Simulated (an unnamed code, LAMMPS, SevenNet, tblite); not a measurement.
## Ladder of methods for the elastic constant C11 of wurtzite GaN

Reference value: 390 GPa (measured, temperature not stated, not corrected to a static lattice, our sources range from 359 to 390; as tabulated in Oses et al. (2018), arXiv:1811.08464).

```csv
level (code),value (GPa),cell (Å³/atom),difference (%)
Tersoff GaN.tersoff (LAMMPS),345,11.38,-11.5
GFN1-xTB (tblite),174,12.90,-55
SevenNet-0,311,11.75,-20
LDA (unnamed code),368,11.05,-5.6
PBE (unnamed code),324,11.76,-16.9
PBEsol (unnamed code),344,11.37,-11.8
r²SCAN (unnamed code),363,11.37,-6.9
```

The reference's temperature isn't stated, so close values are not ranked against it. Off by more than 25 %, or 35 % on the side where a correction would as a rule narrow the miss (bounds picked here): GFN1-xTB (-55 %).

The measured value isn't corrected to a static lattice, so vibrations enter the comparison. A static lattice is as a rule stiffer than a warm one, by over a tenth in soft solids.  GFN1-xTB: the method was fitted mainly to molecules. GFN1-xTB: the run uses a supercell at the zone centre in place of a k mesh. Each level is taken at its own relaxed cell. Cutoffs differ between the levels. The unnamed code's density-functional and Hartree–Fock values are scalar-relativistic unless marked +SOC, with PAW data made under PBE.

Empirical potentials (Tersoff GaN.tersoff) are fitted to chosen data: where that held the value shown, agreement is built in, and what lay outside the fit can be far off. Machine-learned potentials (SevenNet-0) are trained on DFT data: a solid inside that data is no test of them.

Differences are worked out from the printed values.

The unnamed code is a program for electronic structure.
